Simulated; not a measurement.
Thin layers cut the heat carried by phonons with long mean free paths. How large that part is differs between crystals and can't be read from the bulk conductivity alone: AlP and CdTe have similar median mean free paths but very different bulk values.

The yardstick is GaAs. Boundaries 200 nm apart add a scattering rate |v|/L to each mode. Flux 2 GW/m² across the layer.

Methods, by column: bulk κ: LDA, phonon Boltzmann equation with three-phonon and isotope scattering, 300 K, full solution, mean over directions; bulk κ by relaxation time, film κ, the median mean free path: LDA, phonon Boltzmann equation with three-phonon and isotope scattering, 300 K, relaxation-time approximation.

Runs started from generated or typed cells of the structure named: CdS; CdTe; AlAs; AlSb; GaAs; AlP; CuI; ZnS; InP. Spin–orbit coupling is left out unless named.

Model: share kept = film value/bulk value, both by relaxation time; drop = flux × thickness/κ; relative value = κ_film/κ_film,ref.

| crystal | bulk κ (W/(m·K)) | bulk κ, relaxation time (W/(m·K)) | κ at 200 nm (W/(m·K)) | median mean free path (nm) | measured κ near 300 K (W/(m·K)) | share kept (%) | temperature drop (K) | film κ (relative) |
|---|---|---|---|---|---|---|---|---|
| CdS (zinc blende) | 24 | 22 | 11 | 200 | – | 50 | 36 | 0.52 |
| CdTe (zinc blende) | 10 | 9.9 | 4.7 | 250 | 7.50 | 47 | 85 | 0.22 |
| AlAs (zinc blende) | 90 | 91 | 38 | 310 | 98 | (withheld) | (withheld) | (withheld) |
| AlSb (zinc blende) | 94 | 81 | 33 | 330 | 56 | 41 | 12 | 1.57 |
| GaAs (zinc blende), reference | 44 | 42 | 21 | 200 | – | 50 | 19 | 1.00 |
| AlP (zinc blende) | 88 | 85 | 41 | 210 | 90 | (withheld) | (withheld) | (withheld) |
| CuI (zinc blende) | 15 | 14 | 7.3 | 200 | – | (withheld) | (withheld) | (withheld) |
| ZnS (zinc blende) | 69 | 68 | 22 | 570 | 27 | 32 | 18 | 1.05 |
| InP (zinc blende) | 98 | 96 | 27 | 880 | – | 28 | 15 | 1.29 |

### Question
What belongs in the gaps?

### Answer

- AlAs: share kept: 100 × 38/91 = 42 %; temperature drop: 2 GW/m² × 200 nm/38 = 11 K; relative film κ: 38/21 = 1.81.
- AlP: share kept: 100 × 41/85 = 48 %; temperature drop: 2 GW/m² × 200 nm/41 = 9.8 K; relative film κ: 41/21 = 1.95.
- CuI: share kept: 100 × 7.3/14 = 52 %; temperature drop: 2 GW/m² × 200 nm/7.3 = 55 K; relative film κ: 7.3/21 = 0.35.

Ranking by relative film κ, highest first: AlP (1.95 ± 0.35) ≈ AlAs (1.81 ± 0.33) ≈ AlSb (1.57 ± 0.28) ≈ InP (1.29 ± 0.23) ≈ ZnS (1.05 ± 0.19) ≈ GaAs (1.00 ± 0.18), CdS (0.52 ± 0.094), CuI (0.35 ± 0.063), CdTe (0.22 ± 0.040). The ± follows from allowances picked for this note (film κ 15 %, 10 % for the model), carried to first order and added in quadrature, each row's own inputs moving alone; ≈ joins neighbours closer than their two ± added in quadrature. At the edge of that rule, so that a last digit could turn the call: GaAs and InP. Within these allowances 3 of 8 candidates come out above the reference. The allowances don't cover the larger misses against measurement listed below, so AlSb's lead in particular isn't safe.

Bulk κ, computed minus measured: CdTe +33 %, AlAs −8 %, AlSb +68 %, AlP −2 %, ZnS +156 %. For CuI, too, the computed bulk κ is far above what is measured, so its film value and temperature drop hold for this model only.

Four-phonon, defect and interface scattering are left out, and supercells and meshes follow a common rule, not a convergence test for each crystal. The rows are a sample and no shortlist: familiar crystals first, some related and some not, whatever their agreement with measurement; tables with many equal figures were not kept. As a rule kept out of such tables: 4f compounds, open-shell compounds run without a Hubbard term, cells found unstable in the tests at hand, cells close to a higher symmetry, and runs set to a pressure or over 12 % in volume from the crystal's fullest run. A dash marks a value that is not given here.

A measured value of the kinds listed is shown where the reference table holds a checked lead value of that kind for the structure, not marked there as doubtful, approximate or recalled, whatever its agreement with ours; values from the Materials Project, the COD, web pages and sources after 2024 are not used, and direct gaps only where our runs find the gap direct. Measured values: CdTe κ (lattice; room temperature; 300 K), AlAs κ (lattice; room temperature; 300 K), AlSb κ (lattice; room temperature; 300 K), AlP κ (lattice; room temperature; 300 K), ZnS κ (lattice; room temperature; 300 K), as given in Toher et al. 2017, arXiv:1611.05714. Differences from them hold thermal and zero-point effects unless the basis says static lattice.
